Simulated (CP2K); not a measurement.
# PBE/cc-pVDZ run of C2H3ClO (acetyl chloride)

What is the vertical singlet–triplet gap of C2H3ClO (acetyl chloride) at PBE/cc-pVDZ? 

Program for the calculation: CP2K 2026.2.

1 further run of the same task is left out (it didn't finish).

**Experimental background.**

NIST CCCBDB quotes, for the gas: dipole moment 2.72 D.

How close the calculation comes is told below.

### 1 The structure to begin with

The species is C2H3ClO (7 atoms), meant as a singlet with charge 0. SMILES: `CC(=O)Cl`. The shape is that of a PBE0-D4/def2-TZVP optimisation.

Bond lengths: C1–C2 1.491 Å, C2–O3 1.179 Å, C2–Cl4 1.794 Å, C1–H5 1.089 Å, C1–H6 1.091 Å, C1–H7 1.091 Å. Angles: C1–C2–O3 127.8°, C1–C2–Cl4 111.8°, O3–C2–Cl4 120.4°, C2–C1–H5 109.4°, C2–C1–H6 109.4°, C2–C1–H7 109.4°, H5–C1–H6 110.6°, H5–C1–H7 110.6°, H6–C1–H7 107.3°.

### 2 A single-point energy at PBE/cc-pVDZ

molecule.xyz

```xyz
7

C      0.144710     0.666770     0.108700
C      0.017280    -0.815930     0.021550
O      0.681540    -1.630880     0.555040
Cl    -1.337090    -1.306820    -1.047030
H      0.973300     0.921250     0.767410
H     -0.788440     1.089970     0.484050
H      0.308710     1.075650    -0.889730
```

mol.inp

```
&FORCE_EVAL
    METHOD QS
    &DFT
        BASIS_SET_FILE_NAME ./cc_pvdz.basis
        POTENTIAL_FILE_NAME POTENTIAL
        &QS
            METHOD GAPW
            EPS_DEFAULT 1.0E-10
        &END QS
        &MGRID
            CUTOFF 280
            REL_CUTOFF 50
            NGRIDS 4
        &END MGRID
        &POISSON
            PERIODIC NONE
            POISSON_SOLVER MULTIPOLE
        &END POISSON
        &SCF
            SCF_GUESS ATOMIC
            EPS_SCF 1.0E-06
            MAX_SCF 50
            &OT
                MINIMIZER CG
                PRECONDITIONER FULL_ALL
            &END OT
            &OUTER_SCF
                EPS_SCF 1.0E-06
                MAX_SCF 5
            &END OUTER_SCF
        &END SCF
        &XC
            &XC_FUNCTIONAL
                &GGA_X_PBE
                &END GGA_X_PBE
                &GGA_C_PBE
                &END GGA_C_PBE
            &END XC_FUNCTIONAL
        &END XC
        &PRINT
            &MOMENTS
                PERIODIC F
                REFERENCE COM
                MAX_MOMENT 1
            &END MOMENTS
            &MO_CUBES
                NLUMO 5
                NHOMO -1
                WRITE_CUBE F
            &END MO_CUBES
            &LOWDIN ON
            &END LOWDIN
            &HIRSHFELD OFF
            &END HIRSHFELD
        &END PRINT
    &END DFT
    &SUBSYS
        &CELL
            ABC 9.3 9.7 8.8
            PERIODIC NONE
        &END CELL
        &TOPOLOGY
            COORD_FILE_NAME molecule.xyz
            COORD_FILE_FORMAT XYZ
            &CENTER_COORDINATES
            &END CENTER_COORDINATES
        &END TOPOLOGY
        &KIND C
            BASIS_SET cc-pVDZ
            POTENTIAL ALL
            LEBEDEV_GRID 194
            RADIAL_GRID 100
        &END KIND
        &KIND O
            BASIS_SET cc-pVDZ
            POTENTIAL ALL
            LEBEDEV_GRID 194
            RADIAL_GRID 100
        &END KIND
        &KIND Cl
            BASIS_SET cc-pVDZ
            POTENTIAL ALL
            LEBEDEV_GRID 194
            RADIAL_GRID 100
        &END KIND
        &KIND H
            BASIS_SET cc-pVDZ
            POTENTIAL ALL
            LEBEDEV_GRID 194
            RADIAL_GRID 100
        &END KIND
    &END SUBSYS
&END FORCE_EVAL
&GLOBAL
    PROJECT_NAME mol
    RUN_TYPE ENERGY
    PRINT_LEVEL MEDIUM
&END GLOBAL
```

The run is started by

```bash
OMP_NUM_THREADS=1 cp2k.psmp mol.inp > mol.out
```

The log of the run:

```text
CP2K| version string:                                       CP2K version 2026.2
[...]
 GLOBAL| Method name                                                        CP2K
[...]
 GLOBAL| Run type                                                         ENERGY
[...]
 DFT| Spin restricted Kohn-Sham (RKS) calculation                            RKS
 DFT| Multiplicity                                                             1
[...]
 DFT| Charge                                                                   0
[...]
 FUNCTIONAL| GGA_X_PBE:
[...]
 FUNCTIONAL| GGA_C_PBE:
[...]
 QS| Method:                                                                GAPW
[...]
 QS| Density cutoff [a.u.]:                                                140.0
[...]
 QS| Relative density cutoff [a.u.]:                                        25.0
[...]
                             - Atoms:                                          7
[...]
                             - Spherical basis functions:                     75
[...]
 Number of electrons:                                                         40
[...]
     1 OT CG       0.15E+00    0.8     0.40386840      -587.2563478572 -5.87E+02
[...]
     2 OT CG       0.24E+00    0.9     0.00000100      -613.0959382764 -7.47E-09
  *** SCF run converged in     2 steps ***
[...]
  Overlap energy of the core charge distribution:               0.00000687006727
  Self energy of the core charge distribution:               -334.20946173928837
  Core Hamiltonian energy:                                   -285.17824628313912
  Hartree energy:                                              92.77486598159328
  Exchange-correlation energy:                                -12.15713698691063
[...]
                     Mulliken Population Analysis
 #  Atom  Element  Kind  Atomic population                           Net charge
       1     C        1          5.991910                              0.008090
       2     C        1          6.027978                             -0.027978
       3     O        2          8.084816                             -0.084816
       4     Cl       3         17.112044                             -0.112044
       5     H        4          0.939508                              0.060492
       6     H        4          0.921827                              0.078173
       7     H        4          0.921916                              0.078084
 # Total charge                             40.000000                  0.000000
[...]
  Dipole moment [Debye]
    X=  0.2421937E+00 Y=  0.2572988E+01 Z=  0.1685808E+00  Total=      2.5898539
[...]
 HOMO - LUMO gap [eV] :    4.939618
 ENERGY| Total FORCE_EVAL ( QS ) energy [hartree]           -613.095938276409697
[...]
```

It took 72 s on 1 thread of Arm Neoverse V1, shared host; peak memory 0.47 GiB.

### 3 The triplet, same level

calc.inp

```
&FORCE_EVAL
 METHOD QS
 &DFT
  BASIS_SET_FILE_NAME ./cc_pvdz.basis
  POTENTIAL_FILE_NAME POTENTIAL
  MULTIPLICITY 3
  SPIN_POLARIZED T
  &QS
   METHOD GAPW
   EPS_DEFAULT 1.0E-10
  &END QS
  &MGRID
   CUTOFF 280
   REL_CUTOFF 50
   NGRIDS 4
  &END MGRID
  &POISSON
   PERIODIC NONE
   POISSON_SOLVER MULTIPOLE
  &END POISSON
  &SCF
   SCF_GUESS ATOMIC
   EPS_SCF 1.0E-06
   MAX_SCF 40
   &OT
    MINIMIZER DIIS
    PRECONDITIONER FULL_ALL
   &END OT
   &OUTER_SCF
    EPS_SCF 1.0E-06
    MAX_SCF 5
   &END OUTER_SCF
  &END SCF
  &XC
   &XC_FUNCTIONAL
    &GGA_X_PBE
    &END GGA_X_PBE
    &GGA_C_PBE
    &END GGA_C_PBE
   &END XC_FUNCTIONAL
  &END XC
  &PRINT
   &MOMENTS
    PERIODIC F
    REFERENCE COM
    MAX_MOMENT 1
   &END MOMENTS
   &MO_CUBES
    NLUMO 3
    NHOMO -1
    WRITE_CUBE F
   &END MO_CUBES
   &LOWDIN ON
   &END LOWDIN
   &HIRSHFELD OFF
   &END HIRSHFELD
  &END PRINT
 &END DFT
 &SUBSYS
  &CELL
   ABC 9.3 9.7 8.8
   PERIODIC NONE
  &END CELL
  &COORD
   SCALED T
   C    0.53511882   0.59662113   0.52823977
   C    0.52141667   0.44376546   0.51833636
   O    0.59284247   0.35975000   0.57896023
   Cl   0.37578548   0.39315825   0.39690682
   H    0.62421452   0.62285619   0.60309318
   H    0.43478011   0.64025000   0.57089318
   H    0.55275323   0.63877371   0.41478182
  &END COORD
  &KIND C
   BASIS_SET cc-pVDZ
   POTENTIAL ALL
   LEBEDEV_GRID 194
   RADIAL_GRID 100
  &END KIND
  &KIND O
   BASIS_SET cc-pVDZ
   POTENTIAL ALL
   LEBEDEV_GRID 194
   RADIAL_GRID 100
  &END KIND
  &KIND Cl
   BASIS_SET cc-pVDZ
   POTENTIAL ALL
   LEBEDEV_GRID 194
   RADIAL_GRID 100
  &END KIND
  &KIND H
   BASIS_SET cc-pVDZ
   POTENTIAL ALL
   LEBEDEV_GRID 194
   RADIAL_GRID 100
  &END KIND
 &END SUBSYS
&END FORCE_EVAL

&GLOBAL
 PROJECT calc
 RUN_TYPE ENERGY
 PRINT_LEVEL MEDIUM
&END GLOBAL
```

The run is started by

```bash
OMP_NUM_THREADS=1 cp2k.psmp -i calc.inp > calc.out 2>&1
```

The log of the run:

```text
CP2K| version string:                                       CP2K version 2026.2
[...]
 GLOBAL| Method name                                                        CP2K
[...]
 GLOBAL| Run type                                                         ENERGY
[...]
 DFT| Spin unrestricted (spin-polarized) Kohn-Sham calculation               UKS
 DFT| Multiplicity                                                             3
[...]
 DFT| Charge                                                                   0
[...]
 FUNCTIONAL| GGA_X_PBE:
[...]
 FUNCTIONAL| GGA_C_PBE:
[...]
 QS| Method:                                                                GAPW
[...]
 QS| Density cutoff [a.u.]:                                                140.0
[...]
 QS| Relative density cutoff [a.u.]:                                        25.0
[...]
                             - Atoms:                                          7
[...]
                             - Spherical basis functions:                     75
[...]
 Number of electrons:                                                         21
[...]
     1 OT DIIS     0.15E+00    1.6     0.20614240      -582.8321264076 -5.83E+02
[...]
    18 OT DIIS     0.15E+00    1.5     0.00000097      -612.9198590358 -1.09E-08
  *** SCF run converged in    18 steps ***
[...]
  Overlap energy of the core charge distribution:               0.00000687007015
  Self energy of the core charge distribution:               -334.20946173928837
  Core Hamiltonian energy:                                   -284.94158596881596
  Hartree energy:                                              92.69238124563178
  Exchange-correlation energy:                                -12.17193174588324
[...]
                     Mulliken Population Analysis
 #  Atom  Element  Kind  Atomic population (alpha,beta) Net charge  Spin moment
       1     C        1         3.016776     2.949394     0.033830     0.067382
       2     C        1         3.438450     2.769376    -0.207826     0.669073
       3     O        2         4.445667     3.533525     0.020808     0.912143
       4     Cl       3         8.641349     8.385457    -0.026805     0.255892
       5     H        4         0.470794     0.473573     0.055633    -0.002779
       6     H        4         0.493317     0.444382     0.062301     0.048936
       7     H        4         0.493647     0.444294     0.062058     0.049353
 # Total charge and spin       21.000000    19.000000     0.000000     2.000000
[...]
  Dipole moment [Debye]
    X=  0.1596425E+00 Y=  0.1642192E+01 Z=  0.1124642E+00  Total=      1.6537615
[...]
 WARNING : did not converge in ot_eigensolver
 number of iterations          299  exceeded maximum
 current gradient / target gradient   6.3745828208225871E-005  /    1.0000000000000001E-005
[...]
 HOMO - LUMO gap [eV] :    0.995882
 ENERGY| Total FORCE_EVAL ( QS ) energy [hartree]           -612.919859035820650
[...]
```

Run time: 96 s. Hardware: 1 thread of Arm Neoverse V1, shared host; peak memory 0.56 GiB.

### 4 Results

At PBE/cc-pVDZ:

| quantity | value |
| --- | --- |
| singlet: total energy | -613.09594 Eh |
| singlet: dipole moment | 2.59 D |
| singlet: HOMO energy | -6.77 eV |
| singlet: LUMO energy | -1.83 eV |
| singlet: HOMO–LUMO gap | 4.94 eV |
| triplet: total energy | -612.91986 Eh |
| triplet: dipole moment | 1.65 D |
| triplet: HOMO energy (highest over α and β) | -2.07 eV |
| triplet: ⟨S²⟩ | 2.004 |
| vertical energy of the triplet above the singlet | 4.791 eV |

**Reading.** At this shape the triplet lies 4.79 eV (110 kcal/mol) above the singlet. At PBE/cc-pVDZ: The measured dipole moment is 2.72 D (NIST CCCBDB); the computed value is 0.13 D (5 %) too low.
